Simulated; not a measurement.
# SiH4+ (doublet): correlated methods under varied settings

Aim: run SiH4+ (doublet) at one geometry under a spread of methods and options, and see what each costs and gives.

Computed with an electronic-structure code, Gaussian basis. Level: the settings change from run to run.

17 further runs of the same task are left out: 7 that didn't finish, 10 set aside as unsound or not needed.

### 1 What is computed

The geometry is a PBE0/def2-TZVP stationary point (not a proven minimum) of the parent state, kept for this charge and spin.

5 atoms, charge 1, spin multiplicity 2.

Atoms are counted from 1 here; the program's logs count them from 0.

Bond lengths: Si1–H2 1.485 Å, Si1–H3 1.485 Å, Si1–H4 1.485 Å, Si1–H5 1.485 Å. Angles: H2–Si1–H3 109.5°, H2–Si1–H4 109.5°, H2–Si1–H5 109.5°, H3–Si1–H4 109.5°, H3–Si1–H5 109.5°, H4–Si1–H5 109.5°.

### 2 HF/6-31G

The input, in.yaml:

```yaml
crystal:
  periodic: [false, false, false]
  atoms:
    - {symbol: Si, position_ang: [0.000000, 0.000000, 0.000000]}
    - {symbol: H, position_ang: [0.855850, 0.858745, 0.856831]}
    - {symbol: H, position_ang: [-0.859551, -0.854424, 0.857445]}
    - {symbol: H, position_ang: [-0.854730, 0.855535, -0.861149]}
    - {symbol: H, position_ang: [0.858431, -0.859856, -0.853127]}
basis:
  gaussian: {orbitals: 6-31G, fitting: {mean_field: def2-universal-jkfit}}
total_charge: 1
magnetization: {spin_polarized: false, initial_magnetization: 1}
hamiltonian: {xc: hf}
output: {forces: true, orbitals: {seedname: orbitals}}
```

The run is started by

```
$ dft run in.yaml --threads 1 --pin off --events-out ev --progress --plain --max-ram 2393MiB
```

Output:

```text
Functional definition: HF
  name "HF"
  cite "Fock, Z. Phys. 61, 126 (1930) doi:10.1007/BF01340294"
  parent pbe
  exchange = exact_x
  correlation = 0
200 factors; integrals over basis functions are off by at most 8.1e-2 eV
mean field evaluation 1: about -7910.3372 eV, gradient 8.3e0 eV
mean field evaluation 2: about -7910.7825 eV, gradient 1.5e0 eV
mean field evaluation 4: about -7910.7977 eV, gradient 2.0e-1 eV
mean field evaluation 8: about -7910.9361 eV, gradient 1.1e0 eV
mean field evaluation 16: about -7910.3372 eV, gradient 8.3e0 eV
mean field evaluation 32: about -7910.9362 eV, gradient 1.1e0 eV
mean field -7911.12628153 eV, -290.7285284922 hartree, gradient 1.7e-5 eV, S^2 0.750000; 5 other end points of the search recorded, 0 dependent functions left out
the calculation of the forces begins
reference -7911.12628153 eV, -290.7285284922 hartree; 9, 8 occupied and 12, 13 virtual orbitals, 200 factors
WARN: the results are in doubt because the forces break the atoms' symmetry
Total energy: -7911.12628153 eV, -290.7285284922 hartree
Atom 0 at     0.000000     0.000000     0.000000 Å, force     4.146520    -4.150425     4.177656 eV/Å
Atom 1 at     0.855850     0.858745     0.856831 Å, force    -0.451329     0.865047    -0.456031 eV/Å
Atom 2 at    -0.859551    -0.854424     0.857445 Å, force    -0.864622     0.452292    -0.455883 eV/Å
Atom 3 at    -0.854730     0.855535    -0.861149 Å, force    -2.379859     2.382100    -2.397731 eV/Å
Atom 4 at     0.858431    -0.859856    -0.853127 Å, force    -0.450710     0.450986    -0.868010 eV/Å
Dipole moment:    -0.258831     0.259075    -0.260775 e Å
In doubt: the forces break the atoms' symmetry
```

It took 0.15 s on 1 thread of Arm Neoverse V1, shared host.

Mind the lines of doubt at the end of the log.

### 3 CCSDT(Q)/B on UHF/6-31G

Edit in.yaml of step 2 so:

```diff
@@ -9,6 +9,6 @@
 basis:
-  gaussian: {orbitals: 6-31G, fitting: {mean_field: def2-universal-jkfit}}
+  gaussian: {orbitals: 6-31G}
 total_charge: 1
-magnetization: {spin_polarized: false, initial_magnetization: 1}
-hamiltonian: {xc: hf}
-output: {forces: true, orbitals: {seedname: orbitals}}
+magnetization: {spin_polarized: true, initial_magnetization: 1}
+correlation: {method: ccsdt_q_b, electrons: outside_noble_gas}
+scf: {lower_state_search: full}
```

Same command.

Output (excerpt; [...] marks lines left out):

```text
Functional definition: HF
  name "HF"
  cite "Fock, Z. Phys. 61, 126 (1930) doi:10.1007/BF01340294"
  parent pbe
[...]
461 factors; integrals over basis functions are off by at most 2.9e-8 eV
[...]
mean field -7911.19533921 eV, -290.7310663152 hartree, gradient 1.9e-6 eV, S^2 0.759871; 14 other end points of the search recorded, 0 dependent functions left out
determinant -7911.19533921 eV, -290.7310663152 hartree, with singles and doubles -7913.21731634 eV, -290.8053726041 hartree
determinant -7911.11357324 eV, -290.7280614713 hartree, with singles and doubles -7913.22204200 eV, -290.8055462688 hartree
determinant -7910.78716906 eV, -290.7160663390 hartree, with singles and doubles -7913.19980361 eV, -290.8047290233 hartree
determinant -7911.19533921 eV, -290.7310663152 hartree, with singles and doubles -7913.21769324 eV, -290.8053864550 hartree
determinant -7911.11357324 eV, -290.7280614713 hartree, with singles and doubles -7913.22221213 eV, -290.8055525211 hartree
determinant -7910.78716906 eV, -290.7160663390 hartree, with singles and doubles -7913.19989593 eV, -290.8047324160 hartree
5 core orbitals not correlated: weight in the atoms' cores, before any rotation towards them, 1.000 or more for the frozen orbitals, at most 0.000 for the correlated occupied ones
reference -7911.11357324 eV, -290.7280614713 hartree; 4, 3 occupied and 12, 13 virtual orbitals, 461 factors
second order -1.40961741 eV of doubles, -0.00000000 eV of singles
cycle   1  -1.81712278 eV  change   -4.1e-1 eV  update   6.1e-2
[...]
cycle  13  -2.14948188 eV  change    8.2e-7 eV  update   3.8e-7
perturbative correction -0.00070103 eV, -0.0000257624 hartree
Total energy: -7913.26375616 eV, -290.8070792360 hartree
```

Run time: 2.9 s. Hardware: 1 thread of Arm Neoverse V1, shared host.

From the report: ⟨S²⟩ of the determinant 0.803 (pure doublet: 0.75); correlation -2.1502 eV; T1 0.019; largest double amplitude 0.08.

### 4 MRCISD+Q(relaxed)(3,6)/6-31G

Edit in.yaml of step 3 so:

```diff
@@ -11,4 +11,4 @@
 total_charge: 1
-magnetization: {spin_polarized: true, initial_magnetization: 1}
-correlation: {method: ccsdt_q_b, electrons: outside_noble_gas}
-scf: {lower_state_search: full}
+magnetization: {spin_polarized: false, initial_magnetization: 1}
+correlation: {method: fic_mrcisd_q_relaxed, electrons: outside_noble_gas, active_space: {window: {electrons: 3, orbitals: 6}}}
+accuracy: high
```

The command is unchanged.

Output (excerpt; [...] marks lines left out):

```text
Functional definition: HF
  name "HF"
  cite "Fock, Z. Phys. 61, 126 (1930) doi:10.1007/BF01340294"
  parent pbe
[...]
483 factors; integrals over basis functions are off by at most 2.6e-9 eV
[...]
mean field -7911.12632737 eV, -290.7285301768 hartree, gradient 2.5e-8 eV, S^2 0.750000; 9 other end points of the search recorded, 0 dependent functions left out
[...]
reference -7910.79801258 eV, -290.7164648307 hartree; 9, 8 occupied and 12, 13 virtual orbitals, 483 factors
state -7911.87041589 eV, -290.7558749255 hartree
contracted CI cycle   1: correlation 0.00000000 eV, 0.0000000000 hartree, residual 7.60e0 eV
contracted CI cycle   2: correlation -1.28764390 eV, -0.0473200406 hartree, residual 1.54e0 eV
contracted CI cycle   3: correlation -1.34514684 eV, -0.0494332347 hartree, residual 5.41e-1 eV
[...]
contracted CI cycle   7: correlation -1.35158995 eV, -0.0496700144 hartree, residual 1.36e-2 eV
contracted CI cycle   8: correlation -1.35159378 eV, -0.0496701551 hartree, residual 5.43e-3 eV
contracted CI cycle   9: correlation -1.35159443 eV, -0.0496701791 hartree, residual 1.95e-3 eV
contracted CI cycle  10: correlation -1.35159452 eV, -0.0496701824 hartree, residual 6.96e-4 eV
contracted CI cycle  11: correlation -1.35159453 eV, -0.0496701828 hartree, residual 2.41e-4 eV
contracted CI cycle  12: correlation -1.35159453 eV, -0.0496701828 hartree, residual 8.35e-5 eV
contracted CI cycle  13: correlation -1.35159453 eV, -0.0496701828 hartree, residual 2.95e-5 eV
state -7911.87041576 eV, -290.7558749208 hartree; corrected -7913.27334241 eV, -290.8074315241 hartree
state -7911.87041589 eV, -290.7558749255 hartree; corrected -7913.27334244 eV, -290.8074315255 hartree
the orbitals are reached from a further start. From the first start the search ends at -7911.87041095 eV, -290.7558747440 hartree
Total energy: -7913.27334244 eV, -290.8074315255 hartree
```

Run time: 3.7 s. Hardware: 1 thread of Arm Neoverse V1, shared host.

From the report: 45 determinants; active occupations 1.95, 1.00, 0.04, 0.01, 0.00, 0.00.

### 5 NEVPT2(3,9)/6-31G

Edit in.yaml of step 4 so:

```diff
@@ -9,6 +9,5 @@
 basis:
-  gaussian: {orbitals: 6-31G}
+  gaussian: {orbitals: 6-31G, point_charges: [{charge: -0.50, position_ang: [5.211, -0.780, -0.837]}]}
 total_charge: 1
 magnetization: {spin_polarized: false, initial_magnetization: 1}
-correlation: {method: fic_mrcisd_q_relaxed, electrons: outside_noble_gas, active_space: {window: {electrons: 3, orbitals: 6}}}
-accuracy: high
+correlation: {method: sc_nevpt2, electrons: outside_noble_gas, active_space: {window: {electrons: 3, orbitals: 9}, states: [{multiplicity: 2, weights: [1, 0.5, 0.5, 1]}, {multiplicity: 4, weights: [1]}]}}
```

The command is unchanged.

Output (excerpt; [...] marks lines left out):

```text
Functional definition: HF
  name "HF"
  cite "Fock, Z. Phys. 61, 126 (1930) doi:10.1007/BF01340294"
  parent pbe
[...]
461 factors; integrals over basis functions are off by at most 2.9e-8 eV
[...]
mean field -7912.57876300 eV, -290.7819062016 hartree, gradient 9.5e-6 eV, S^2 0.750000; 4 other end points of the search recorded, 0 dependent functions left out
reference -7912.57876300 eV, -290.7819062016 hartree; 9, 8 occupied and 12, 13 virtual orbitals, 461 factors
state -7913.17561853 eV, -290.8038402378 hartree
state -7912.63584401 eV, -290.7840038901 hartree
state -7902.96201293 eV, -290.4284971550 hartree
state -7902.67761101 eV, -290.4180455775 hartree
state -7913.17561853 eV, -290.8038402378 hartree; corrected -7914.22853827 eV, -290.8425343245 hartree
state -7912.63584401 eV, -290.7840038901 hartree; corrected -7913.77052549 eV, -290.8257026653 hartree
state -7902.96201293 eV, -290.4284971550 hartree; corrected -7904.12888955 eV, -290.4713790801 hartree
state -7902.67761101 eV, -290.4180455775 hartree; corrected -7903.85010468 eV, -290.4611339249 hartree
state -7903.81461097 eV, -290.4598295551 hartree
state -7903.81461097 eV, -290.4598295551 hartree; corrected -7904.88580124 eV, -290.4991950715 hartree
Total energy: -7907.97853793 eV, -290.6128510484 hartree
```

It took 6.5 s on 1 thread of Arm Neoverse V1, shared host.

From the report: 324 determinants; active occupations (of the averaged states) 1.23, 1.12, 0.41, 0.24, 0.00, 0.00, 0.00, 0.00, 0.00.

### 6 CASSCF(3,7)/6-31G

The input, in.yaml:

```yaml
crystal:
  periodic: [false, false, false]
  atoms:
    - {symbol: Si, position_ang: [0.000000, 0.000000, 0.000000]}
    - {symbol: H, position_ang: [0.855850, 0.858745, 0.856831]}
    - {symbol: H, position_ang: [-0.859551, -0.854424, 0.857445]}
    - {symbol: H, position_ang: [-0.854730, 0.855535, -0.861149]}
    - {symbol: H, position_ang: [0.858431, -0.859856, -0.853127]}
basis:
  gaussian: {orbitals: 6-31G}
total_charge: 1
magnetization: {spin_polarized: false, initial_magnetization: 1}
correlation: {active_space: {window: {electrons: 3, orbitals: 7}}}
```

Same command.

Output:

```text
Functional definition: HF
  name "HF"
  cite "Fock, Z. Phys. 61, 126 (1930) doi:10.1007/BF01340294"
  parent pbe
  exchange = exact_x
  correlation = 0
268 factors; integrals over basis functions are off by at most 1.8e-4 eV
mean field evaluation 1: about -7910.3327 eV, gradient 8.3e0 eV
mean field evaluation 2: about -7910.3367 eV, gradient 8.3e0 eV
mean field evaluation 4: about -7910.7976 eV, gradient 2.0e-1 eV
mean field evaluation 8: about -7910.7979 eV, gradient 2.4e-4 eV
mean field evaluation 16: about -7911.1269 eV, gradient 2.8e-4 eV
mean field evaluation 32: about -7910.7997 eV, gradient 4.7e-3 eV
mean field evaluation 64: about -7910.5778 eV, gradient 1.4e-2 eV
mean field -7911.12619911 eV, -290.7285254632 hartree, gradient 7.7e-7 eV, S^2 0.750000; 9 other end points of the search recorded, 0 dependent functions left out
reference -7911.12619911 eV, -290.7285254632 hartree; 9, 8 occupied and 12, 13 virtual orbitals, 268 factors
state -7911.89033161 eV, -290.7566068148 hartree
Total energy: -7911.89033161 eV, -290.7566068148 hartree
```

It took 1.4 s on 1 thread of Arm Neoverse V1, shared host.

From the report: 147 determinants; active occupations 1.95, 1.00, 0.04, 0.01, 0.00, 0.00, 0.00.

### 7 NEVPT2(7,6)/cc-pVDZ

Edit in.yaml of step 6 so:

```diff
@@ -9,5 +9,7 @@
 basis:
-  gaussian: {orbitals: 6-31G}
+  gaussian: {orbitals: cc-pVDZ}
 total_charge: 1
 magnetization: {spin_polarized: false, initial_magnetization: 1}
-correlation: {active_space: {window: {electrons: 3, orbitals: 7}}}
+correlation: {method: sc_nevpt2, electrons: outside_noble_gas, active_space: {window: {electrons: 7, orbitals: 6}}}
+accuracy: high
+output: {forces: true}
```

Launched as before.

Output (excerpt; [...] marks lines left out):

```text
Functional definition: HF
  name "HF"
  cite "Fock, Z. Phys. 61, 126 (1930) doi:10.1007/BF01340294"
  parent pbe
[...]
861 factors; integrals over basis functions are off by at most 3.0e-9 eV
[...]
mean field -7913.09949324 eV, -290.8010426852 hartree, gradient 2.9e-8 eV, S^2 0.750000; 7 other end points of the search recorded, 0 dependent functions left out
[...]
reference -7912.72786695 eV, -290.7873856707 hartree; 9, 8 occupied and 29, 30 virtual orbitals, 861 factors
state -7914.01941928 eV, -290.8348493435 hartree
state -7914.01941928 eV, -290.8348493435 hartree; corrected -7915.67766113 eV, -290.8957886075 hartree
state -7914.01941884 eV, -290.8348493272 hartree
state -7914.01941884 eV, -290.8348493272 hartree; corrected -7915.67766075 eV, -290.8957885934 hartree
state -7914.01941928 eV, -290.8348493435 hartree; corrected -7915.67766113 eV, -290.8957886075 hartree
state -7913.83400256 eV, -290.8280354047 hartree
state -7913.83400256 eV, -290.8280354047 hartree; corrected -7915.66863524 eV, -290.8954569122 hartree
state -7914.01941928 eV, -290.8348493435 hartree; corrected -7915.67766113 eV, -290.8957886075 hartree
[...]
WARN: the results are in doubt because the forces break the atoms' symmetry
Total energy: -7915.67766113 eV, -290.8957886075 hartree
Atom 0 at     0.000000     0.000000     0.000000 Å, force     3.695389    -3.699246     2.672299 eV/Å
Atom 1 at     0.855850     0.858745     0.856831 Å, force    -0.125703     1.097721    -0.189005 eV/Å
Atom 2 at    -0.859551    -0.854424     0.857445 Å, force    -1.097624     0.127065    -0.188657 eV/Å
Atom 3 at    -0.854730     0.855535    -0.861149 Å, force    -2.093906     2.095997    -1.778180 eV/Å
Atom 4 at     0.858431    -0.859856    -0.853127 Å, force    -0.378156     0.378464    -0.516456 eV/Å
Dipole moment:    -0.237815     0.238059    -0.182375 e Å
In doubt: the forces break the atoms' symmetry
```

Wall time 5.5 s (1 thread of Arm Neoverse V1, shared host).

From the report: 152 determinants; active occupations 2.00, 1.98, 1.97, 1.01, 0.03, 0.02. Mind the lines of doubt at the end of the log.

### 8 All runs side by side

Where basis and cores are those of an earlier FCI/6-31G run (-7913.2639 eV), and the state is the same kind, the miss against it is given. † marks a result that the program doubts.

```tsv
level	correlated	functions	energy (eV)	from FCI (meV)	time
HF/6-31G †		21	-7911.1263	2137.6	0.15 s
CCSDT(Q)/B on UHF/6-31G	outside noble gas	21	-7913.2638	0.1	2.9 s
MRCISD+Q(relaxed)(3,6)/6-31G	outside noble gas	21	-7913.2733	-9.5	3.7 s
NEVPT2(3,9)/6-31G (mean of several states, beside a point charge)	outside noble gas	21	-7907.9785		6.5 s
CASSCF(3,7)/6-31G		21	-7911.8903	1373.6	1.4 s
NEVPT2(7,6)/cc-pVDZ †	outside noble gas	38	-7915.6777		5.5 s
```

### 9 What came out

| quantity | value |
| --- | --- |
| runs | 6 |
| quickest | HF/6-31G †, 0.15 s |
| slowest | NEVPT2(3,9)/6-31G (mean of several states, beside a point charge), 6.5 s |

In words: Total energies in different bases, with other cores or another treatment of relativity can't be set against each other. NEVPT2(3,9)/6-31G (mean of several states, beside a point charge) took 44 times as long as HF/6-31G †; the jobs differ in more than the method. Among the correlated runs with a miss given, it spans -9 to +0 meV. Hartree-Fock, CASSCF and CASCI lack dynamic correlation by design.
